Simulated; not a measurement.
# HO− with C₂H₃N: structure and interaction energy, part 2 of 4

Gaussian basis. Earlier steps stand in the parts before.

### Step 8. wB97X-V/def2-TZVPPD

The inputs:

ab/in.yaml

```yaml
crystal:
  periodic: [false, false, false]
  atoms:
    - {symbol: O, position_ang: [-0.151154, -0.048112, -1.532706]}
    - {symbol: H, position_ang: [0.355034, 0.517918, -2.128604]}
    - {symbol: C, position_ang: [-0.325645, -0.393878, 0.811148]}
    - {symbol: C, position_ang: [0.404844, 0.434121, -0.234095]}
    - {symbol: N, position_ang: [1.253189, 1.303417, -0.131965]}
    - {symbol: H, position_ang: [-0.150661, -1.466850, 0.662176]}
    - {symbol: H, position_ang: [0.024915, -0.105874, 1.802130]}
    - {symbol: H, position_ang: [-1.410623, -0.240842, 0.751816]}
basis:
  gaussian: {orbitals: "def2-TZVPPD.json"}
total_charge: -1
hamiltonian: {xc: {name: wB97X-V}}
```

a/in.yaml

```yaml
crystal:
  periodic: [false, false, false]
  atoms:
    - {symbol: O, position_ang: [-0.151154, -0.048112, -1.532706]}
    - {symbol: H, position_ang: [0.355034, 0.517918, -2.128604]}
basis:
  gaussian:
    orbitals: "def2-TZVPPD.json"
    ghost_atoms:
      - {symbol: C, position_ang: [-0.325645, -0.393878, 0.811148]}
      - {symbol: C, position_ang: [0.404844, 0.434121, -0.234095]}
      - {symbol: N, position_ang: [1.253189, 1.303417, -0.131965]}
      - {symbol: H, position_ang: [-0.150661, -1.466850, 0.662176]}
      - {symbol: H, position_ang: [0.024915, -0.105874, 1.802130]}
      - {symbol: H, position_ang: [-1.410623, -0.240842, 0.751816]}
total_charge: -1
hamiltonian: {xc: {name: wB97X-V}}
```

b/in.yaml

```yaml
crystal:
  periodic: [false, false, false]
  atoms:
    - {symbol: C, position_ang: [-0.325645, -0.393878, 0.811148]}
    - {symbol: C, position_ang: [0.404844, 0.434121, -0.234095]}
    - {symbol: N, position_ang: [1.253189, 1.303417, -0.131965]}
    - {symbol: H, position_ang: [-0.150661, -1.466850, 0.662176]}
    - {symbol: H, position_ang: [0.024915, -0.105874, 1.802130]}
    - {symbol: H, position_ang: [-1.410623, -0.240842, 0.751816]}
basis:
  gaussian:
    orbitals: "def2-TZVPPD.json"
    ghost_atoms:
      - {symbol: O, position_ang: [-0.151154, -0.048112, -1.532706]}
      - {symbol: H, position_ang: [0.355034, 0.517918, -2.128604]}
hamiltonian: {xc: {name: wB97X-V}}
```

Each run has its own folder and the same command.

Started as:

```bash
$ dft run in.yaml --threads 4 --pin off --events-out ev --progress --plain --max-ram 9574MiB
```

Log of ab, cut to the lines that bear on the results:

```text
Functional definition: wB97X-V
  name "wB97X-V"
  cite "Mardirossian & Head-Gordon, Phys. Chem. Chem. Phys. 16, 9904 (2014) doi:10.1039/C3CP54374A"
  cite "Becke, J. Chem. Phys. 107, 8554 (1997) doi:10.1063/1.475007"
  cite "Vydrov & Van Voorhis, J. Chem. Phys. 133, 244103 (2010) doi:10.1063/1.3521275"
[...]
      + integral(e_c_pw_opposite_spin*poly(b97_u_opposite, cos0, cos1)) + vv10(b, c)
947 factors; their error is unknown
289 factors; integrals over basis functions are off by at most 2.1e-5 eV
[...]
mean field -5676.15391268 eV, -208.5948088558 hartree, gradient 3.5e-5 eV, S^2 0.000000; 0 other end points of the search recorded, 0 dependent functions left out
reference -5676.15391028 eV, -208.5948087674 hartree; 16, 16 occupied and 203, 203 virtual orbitals, 947 factors
Total energy: -5676.15391028 eV, -208.5948087674 hartree
```

Log of a, cut to the lines that bear on the results:

```text
[... 5 set-up lines as earlier in the session ...]
[...]
      + integral(e_c_pw_opposite_spin*poly(b97_u_opposite, cos0, cos1)) + vv10(b, c)
888 factors; their error is unknown
284 factors; integrals over basis functions are off by at most 3.2e-5 eV
[...]
mean field -2062.71042275 eV, -75.8032098806 hartree, gradient 8.5e-5 eV, S^2 0.000000; 0 other end points of the search recorded, 0 dependent functions left out
reference -2062.71042032 eV, -75.8032097915 hartree; 5, 5 occupied and 214, 214 virtual orbitals, 888 factors
Total energy: -2062.71042032 eV, -75.8032097915 hartree
```

Log of b, cut to the lines that bear on the results:

```text
[... 5 set-up lines as earlier in the session ...]
[...]
      + integral(e_c_pw_opposite_spin*poly(b97_u_opposite, cos0, cos1)) + vv10(b, c)
938 factors; their error is unknown
288 factors; integrals over basis functions are off by at most 1.8e-5 eV
[...]
mean field -3611.60543306 eV, -132.7240516310 hartree, gradient 7.4e-6 eV, S^2 0.000000; 0 other end points of the search recorded, 0 dependent functions left out
reference -3611.60543111 eV, -132.7240515594 hartree; 11, 11 occupied and 208, 208 virtual orbitals, 938 factors
Total energy: -3611.60543111 eV, -132.7240515594 hartree
```

Times: 4.7 s (ab), 3.6 s (a), 3.9 s (b) on 4 threads of Arm Neoverse V1, shared host; peak memory 0.56 GiB.

E(ab) − E(a) − E(b) = -177.35 kJ/mol.

### Step 9. wB97M-V/def2-TZVPPD

Each input of step 8 (ab, a, b) changes in the same lines:

```diff
-hamiltonian: {xc: {name: wB97X-V}}
+hamiltonian: {xc: {name: wB97M-V}}
```

One command serves all of them, each in its own folder.

Started as:

```bash
$ dft run in.yaml --threads 4 --pin off --events-out ev --progress --plain --max-ram 9574MiB
```

ab printed, cut to the lines that bear on the results:

```text
Functional definition: wB97M-V
  name "wB97M-V"
  cite "Mardirossian & Head-Gordon, J. Chem. Phys. 144, 214110 (2016) doi:10.1063/1.4952647"
[... 2 set-up lines as earlier in the session ...]
  # Of w^i u^j: cxij and so on, Table III.
[...]
  gx(w, u) = 1 - cx + cx01*u + cx10*w
[...]
      + integral(e_c_pw_mod_opposite_spin*gos(b97_w_opposite, b97_u_opposite)) + vv10(b, c)
947 factors; their error is unknown
289 factors; integrals over basis functions are off by at most 2.1e-5 eV
[...]
mean field -5675.96027217 eV, -208.5876926982 hartree, gradient 3.2e-5 eV, S^2 0.000000; 0 other end points of the search recorded, 0 dependent functions left out
reference -5675.96033090 eV, -208.5876948566 hartree; 16, 16 occupied and 203, 203 virtual orbitals, 947 factors
Total energy: -5675.96033090 eV, -208.5876948566 hartree
```

Log of a, cut to the lines that bear on the results:

```text
[... 5 set-up lines as earlier in the session ...]
  # Of w^i u^j: cxij and so on, Table III.
[...]
  gx(w, u) = 1 - cx + cx01*u + cx10*w
[...]
      + integral(e_c_pw_mod_opposite_spin*gos(b97_w_opposite, b97_u_opposite)) + vv10(b, c)
888 factors; their error is unknown
284 factors; integrals over basis functions are off by at most 3.2e-5 eV
[...]
mean field -2062.83507498 eV, -75.8077907657 hartree, gradient 2.3e-5 eV, S^2 0.000000; 0 other end points of the search recorded, 0 dependent functions left out
reference -2062.83513407 eV, -75.8077929372 hartree; 5, 5 occupied and 214, 214 virtual orbitals, 888 factors
Total energy: -2062.83513407 eV, -75.8077929372 hartree
```

Output in b, cut to the lines that bear on the results:

```text
[... 5 set-up lines as earlier in the session ...]
  # Of w^i u^j: cxij and so on, Table III.
[...]
  gx(w, u) = 1 - cx + cx01*u + cx10*w
[...]
      + integral(e_c_pw_mod_opposite_spin*gos(b97_w_opposite, b97_u_opposite)) + vv10(b, c)
938 factors; their error is unknown
288 factors; integrals over basis functions are off by at most 1.8e-5 eV
[...]
mean field -3611.34384173 eV, -132.7144383269 hartree, gradient 4.9e-5 eV, S^2 0.000000; 0 other end points of the search recorded, 0 dependent functions left out
reference -3611.34389269 eV, -132.7144401995 hartree; 11, 11 occupied and 208, 208 virtual orbitals, 938 factors
Total energy: -3611.34389269 eV, -132.7144401995 hartree
```

Wall times: 5.5 s (ab), 3.9 s (a), 4.6 s (b) on 4 threads of Arm Neoverse V1, shared host; peak memory 0.58 GiB.

Interaction energy, ab − a − b: -171.87 kJ/mol.

### Step 10. B2PLYP/def2-TZVPPD

The same edit goes into each in.yaml of step 9 (ab, a, b):

```diff
-hamiltonian: {xc: {name: wB97M-V}}
+hamiltonian: {xc: {name: B2PLYP}}
```

One command serves all of them, each in its own folder.

Started as:

```bash
$ dft run in.yaml --threads 4 --pin off --events-out ev --progress --plain --max-ram 9574MiB
```

Output in ab, cut to the lines that bear on the results:

```text
Functional definition: B2PLYP
  name "B2PLYP"
  cite "Grimme, J. Chem. Phys. 124, 034108 (2006) doi:10.1063/1.2148954"
[... 2 set-up lines as earlier in the session ...]
[...]
1303 factors; integrals over basis functions are off by at most 1.0e-3 eV
[...]
mean field -5666.52943372 eV, -208.2411157775 hartree, gradient 6.4e-6 eV, S^2 0.000000; 0 other end points of the search recorded, 0 dependent functions left out
4 core orbitals not correlated: weight in the atoms' cores, before any rotation towards them, 1.000 or more for the frozen orbitals, at most 0.000 for the correlated occupied ones
reference -5666.52960059 eV, -208.2411219098 hartree; 12, 12 occupied and 203, 203 virtual orbitals, 1303 factors
second order -26.77316065 eV of doubles, -0.00000000 eV of singles
Total energy: -5673.75835396 eV, -208.5067736966 hartree
```

a printed, cut to the lines that bear on the results:

```text
[... 5 set-up lines as earlier in the session ...]
[...]
1305 factors; integrals over basis functions are off by at most 1.0e-3 eV
[...]
mean field -2059.73047387 eV, -75.6936987794 hartree, gradient 5.1e-6 eV, S^2 0.000000; 0 other end points of the search recorded, 0 dependent functions left out
1 core orbitals not correlated: weight in the atoms' cores, before any rotation towards them, 1.000 or more for the frozen orbitals, at most 0.000 for the correlated occupied ones
reference -2059.73062362 eV, -75.6937042824 hartree; 4, 4 occupied and 214, 214 virtual orbitals, 1305 factors
second order -9.62786328 eV of doubles, -0.00000000 eV of singles
Total energy: -2062.33014670 eV, -75.7892349938 hartree
```

b printed, cut to the lines that bear on the results:

```text
[... 5 set-up lines as earlier in the session ...]
[...]
1308 factors; integrals over basis functions are off by at most 1.0e-3 eV
[...]
mean field -3605.06903366 eV, -132.4838433833 hartree, gradient 4.7e-6 eV, S^2 0.000000; 0 other end points of the search recorded, 0 dependent functions left out
3 core orbitals not correlated: weight in the atoms' cores, before any rotation towards them, 1.000 or more for the frozen orbitals, at most 0.000 for the correlated occupied ones
reference -3605.06917847 eV, -132.4838487051 hartree; 8, 8 occupied and 208, 208 virtual orbitals, 1308 factors
second order -18.18335825 eV of doubles, -0.00000000 eV of singles
Total energy: -3609.97868520 eV, -132.6642697495 hartree
```

Times: 3.5 s (ab), 2.5 s (a), 3.5 s (b) on 4 threads of Arm Neoverse V1, shared host; peak memory 0.51 GiB.

Interaction energy, ab − a − b: -139.86 kJ/mol.

### Step 11. BLYP-D4/def2-TZVPPD

The same edit goes into each in.yaml of step 10 (ab, a, b):

```diff
-hamiltonian: {xc: {name: B2PLYP}}
+hamiltonian: {xc: {name: BLYP}, dispersion: d4}
```

The same command starts each run, in its folder.

Started as:

```bash
$ dft run in.yaml --threads 4 --pin off --events-out ev --progress --plain --max-ram 9574MiB
```

ab printed, cut to the lines that bear on the results:

```text
Functional definition: BLYP
  name "BLYP"
[... 2 set-up lines as earlier in the session ...]
[...]
947 factors; their error is unknown
[...]
mean field -5676.61040197 eV, -208.6115845278 hartree, gradient 2.4e-5 eV, S^2 0.000000; 0 other end points of the search recorded, 0 dependent functions left out
reference -5676.61074570 eV, -208.6115971595 hartree; 16, 16 occupied and 203, 203 virtual orbitals, 947 factors
Total energy: -5676.92548683 eV, -208.6231636827 hartree
```

a printed, cut to the lines that bear on the results:

```text
[... 4 set-up lines as earlier in the session ...]
[...]
888 factors; their error is unknown
[...]
mean field -2063.48120303 eV, -75.8315355335 hartree, gradient 2.3e-5 eV, S^2 0.000000; 0 other end points of the search recorded, 0 dependent functions left out
reference -2063.48153322 eV, -75.8315476679 hartree; 5, 5 occupied and 214, 214 virtual orbitals, 888 factors
Total energy: -2063.49267781 eV, -75.8319572241 hartree
```

Output in b, cut to the lines that bear on the results:

```text
[... 4 set-up lines as earlier in the session ...]
[...]
938 factors; their error is unknown
[...]
mean field -3611.80212588 eV, -132.7312799586 hartree, gradient 4.9e-5 eV, S^2 0.000000; 0 other end points of the search recorded, 0 dependent functions left out
reference -3611.80244899 eV, -132.7312918326 hartree; 11, 11 occupied and 208, 208 virtual orbitals, 938 factors
Total energy: -3611.95328819 eV, -132.7368350711 hartree
```

Wall times: 1.5 s (ab), 1.2 s (a), 1.3 s (b) on 4 threads of Arm Neoverse V1, shared host.

E(ab) − E(a) − E(b) = -142.75 kJ/mol.

### Step 12. revPBE-D4/def2-TZVPPD

The same edit goes into each in.yaml of step 11 (ab, a, b):

```diff
-hamiltonian: {xc: {name: BLYP}, dispersion: d4}
+hamiltonian: {xc: {name: revPBE}, dispersion: d4}
```

Each run has its own folder and the same command.

Started as:

```bash
$ dft run in.yaml --threads 4 --pin off --events-out ev --progress --plain --max-ram 9574MiB
```

Output in ab, cut to the lines that bear on the results:

```text
Functional definition: revPBE
  name "revPBE"
  cite "Zhang & Yang, Phys. Rev. Lett. 80, 890 (1998) doi:10.1103/PhysRevLett.80.890"
[... 1 set-up line as earlier in the session ...]
[...]
947 factors; their error is unknown
[...]
mean field -5676.52372714 eV, -208.6083992865 hartree, gradient 6.1e-5 eV, S^2 0.000000; 0 other end points of the search recorded, 0 dependent functions left out
reference -5676.52378478 eV, -208.6084014046 hartree; 16, 16 occupied and 203, 203 virtual orbitals, 947 factors
Total energy: -5677.03378000 eV, -208.6271433832 hartree
```

a printed, cut to the lines that bear on the results:

```text
[... 4 set-up lines as earlier in the session ...]
[...]
888 factors; their error is unknown
[...]
mean field -2063.05991546 eV, -75.8160535009 hartree, gradient 1.7e-5 eV, S^2 0.000000; 0 other end points of the search recorded, 0 dependent functions left out
reference -2063.05997587 eV, -75.8160557210 hartree; 5, 5 occupied and 214, 214 virtual orbitals, 888 factors
Total energy: -2063.08217826 eV, -75.8168716439 hartree
```

Output in b, cut to the lines that bear on the results:

```text
[... 4 set-up lines as earlier in the session ...]
[...]
938 factors; their error is unknown
[...]
mean field -3612.02067575 eV, -132.7393115183 hartree, gradient 2.0e-5 eV, S^2 0.000000; 0 other end points of the search recorded, 0 dependent functions left out
reference -3612.02072810 eV, -132.7393134419 hartree; 11, 11 occupied and 208, 208 virtual orbitals, 938 factors
Total energy: -3612.26705456 eV, -132.7483657724 hartree
```

Times: 1.4 s (ab), 1.1 s (a), 1.1 s (b) on 4 threads of Arm Neoverse V1, shared host.

E(ab) − E(a) − E(b) = -162.53 kJ/mol.

### Step 13. B97M-V/def2-TZVPPD

Each input of step 12 (ab, a, b) changes in the same lines:

```diff
-hamiltonian: {xc: {name: revPBE}, dispersion: d4}
+hamiltonian: {xc: {name: B97M-V}}
```

One command serves all of them, each in its own folder.

Started as:

```bash
$ dft run in.yaml --threads 4 --pin off --events-out ev --progress --plain --max-ram 9574MiB
```

Output in ab, cut to the lines that bear on the results:

```text
Functional definition: B97M-V
  name "B97M-V"
  cite "Mardirossian & Head-Gordon, J. Chem. Phys. 142, 074111 (2015) doi:10.1063/1.4907719"
[... 2 set-up lines as earlier in the session ...]
  # Of w^i u^j: cxij and so on, Table III.
[...]
  gx(w, u) = cx00 + cx01*u + cx02*u^2 + (cx10 + cx11*u)*w
[...]
  gos(w, u) = cos00 + cos01*u + cos03*u^3 + cos10*w + cos32*w^3*u^2
[...]
      + integral(e_c_pw_mod_opposite_spin*gos(b97_w_opposite, b97_u_opposite)) + vv10(b, c)
947 factors; their error is unknown
[...]
mean field -5677.18118679 eV, -208.6325604830 hartree, gradient 2.4e-5 eV, S^2 0.000000; 0 other end points of the search recorded, 0 dependent functions left out
reference -5677.18125679 eV, -208.6325630555 hartree; 16, 16 occupied and 203, 203 virtual orbitals, 947 factors
Total energy: -5677.18125679 eV, -208.6325630555 hartree
```

a printed, cut to the lines that bear on the results:

```text
[... 5 set-up lines as earlier in the session ...]
  # Of w^i u^j: cxij and so on, Table III.
[...]
  gx(w, u) = cx00 + cx01*u + cx02*u^2 + (cx10 + cx11*u)*w
[...]
  gos(w, u) = cos00 + cos01*u + cos03*u^3 + cos10*w + cos32*w^3*u^2
[...]
      + integral(e_c_pw_mod_opposite_spin*gos(b97_w_opposite, b97_u_opposite)) + vv10(b, c)
888 factors; their error is unknown
[...]
mean field -2062.79274927 eV, -75.8062353246 hartree, gradient 1.1e-5 eV, S^2 0.000000; 0 other end points of the search recorded, 0 dependent functions left out
reference -2062.79282131 eV, -75.8062379721 hartree; 5, 5 occupied and 214, 214 virtual orbitals, 888 factors
Total energy: -2062.79282131 eV, -75.8062379721 hartree
```

b printed, cut to the lines that bear on the results:

```text
[... 5 set-up lines as earlier in the session ...]
  # Of w^i u^j: cxij and so on, Table III.
[...]
  gx(w, u) = cx00 + cx01*u + cx02*u^2 + (cx10 + cx11*u)*w
[...]
  gos(w, u) = cos00 + cos01*u + cos03*u^3 + cos10*w + cos32*w^3*u^2
[...]
      + integral(e_c_pw_mod_opposite_spin*gos(b97_w_opposite, b97_u_opposite)) + vv10(b, c)
938 factors; their error is unknown
[...]
mean field -3612.54779654 eV, -132.7586828499 hartree, gradient 2.8e-5 eV, S^2 0.000000; 0 other end points of the search recorded, 0 dependent functions left out
reference -3612.54785515 eV, -132.7586850040 hartree; 11, 11 occupied and 208, 208 virtual orbitals, 938 factors
Total energy: -3612.54785515 eV, -132.7586850040 hartree
```

Wall times: 5.5 s (ab), 4 s (a), 4.3 s (b) on 4 threads of Arm Neoverse V1, shared host.

Interaction energy, ab − a − b: -177.59 kJ/mol.

### Step 14. HSE06-D4/def2-TZVPPD

Each input of step 13 (ab, a, b) changes in the same lines:

```diff
-hamiltonian: {xc: {name: B97M-V}}
+hamiltonian: {xc: hse06, dispersion: d4}
```

One command serves all of them, each in its own folder.

Started as:

```bash
$ dft run in.yaml --threads 4 --pin off --events-out ev --progress --plain --max-ram 9574MiB
```

Output in ab, cut to the lines that bear on the results:

```text
Functional definition: HSE06
  name "HSE06"
  cite "Heyd, Scuseria & Ernzerhof, J. Chem. Phys. 118, 8207 (2003) doi:10.1063/1.1564060"
  cite "Krukau, Vydrov, Izmaylov & Scuseria, J. Chem. Phys. 125, 224106 (2006) doi:10.1063/1.2404663"
  cite "Heyd & Scuseria, J. Chem. Phys. 120, 7274 (2004) doi:10.1063/1.1668634"
  cite "Ernzerhof & Perdew, J. Chem. Phys. 109, 3313 (1998) doi:10.1063/1.476928"
[...]
947 factors; their error is unknown
94 factors; integrals over basis functions are off by at most 1.7e-6 eV
[...]
mean field -5671.18135870 eV, -208.4120708674 hartree, gradient 3.1e-5 eV, S^2 0.000000; 0 other end points of the search recorded, 0 dependent functions left out
reference -5671.18140726 eV, -208.4120726519 hartree; 16, 16 occupied and 203, 203 virtual orbitals, 947 factors
Total energy: -5671.28474534 eV, -208.4158702563 hartree
```

Output in a, cut to the lines that bear on the results:

```text
[... 6 set-up lines as earlier in the session ...]
[...]
888 factors; their error is unknown
88 factors; integrals over basis functions are off by at most 9.0e-6 eV
[...]
mean field -2061.11365523 eV, -75.7445297567 hartree, gradient 4.9e-5 eV, S^2 0.000000; 0 other end points of the search recorded, 0 dependent functions left out
reference -2061.11370516 eV, -75.7445315917 hartree; 5, 5 occupied and 214, 214 virtual orbitals, 888 factors
Total energy: -2061.11702876 eV, -75.7446537315 hartree
```

Log of b, cut to the lines that bear on the results:

```text
[... 6 set-up lines as earlier in the session ...]
[...]
938 factors; their error is unknown
91 factors; integrals over basis functions are off by at most 4.3e-6 eV
[...]
mean field -3608.12025589 eV, -132.5959737323 hartree, gradient 3.1e-5 eV, S^2 0.000000; 0 other end points of the search recorded, 0 dependent functions left out
reference -3608.12029558 eV, -132.5959751910 hartree; 11, 11 occupied and 208, 208 virtual orbitals, 938 factors
Total energy: -3608.16917243 eV, -132.5977713819 hartree
```

Times: 2 s (ab), 1.4 s (a), 1.6 s (b) on 4 threads of Arm Neoverse V1, shared host.

Interaction energy, ab − a − b: -192.83 kJ/mol.

(Continued in part 3 of 4.)
